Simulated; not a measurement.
Values for one crystal, relaxed and computed with DFT-PBE with PAW potentials; other levels are named.

Volume per atom: 13.55 Å³
Electronic character: metallic (no gap)
Density of states at the Fermi level: 0.06 states/eV per atom (mean over ±0.08 eV)
Formation energy from the elements (no fitted shifts): -997 meV/atom

Q: Which of these materials gives this?
A. Y3Si, Fm-3m (Si on 4a, Y on 4b, Y on 8c)
B. CdO, rock salt
C. NbP, I4_1md (Nb on 4a, P on 4a)
D. HgS, zinc blende

A: B, CdO, rock salt

The cell was relaxed with PBE under the symmetry of its start. The measured gap is 0.84 eV (lower of two indirect gaps; 0 K or low temperature; 100 K; as given in E. Menéndez-Proupin, G. Gutiérrez, E. Palmero et al., Physical Review B (2004), arXiv:cond-mat/0405700), which this level misses. The references are the lowest solids computed at this level, not always the standard phases (solids in place of the gases). Scalar-relativistic: spin–orbit coupling is off unless named, which matters more the heavier the elements.

Potentials: the later of the program's two PAW sets.
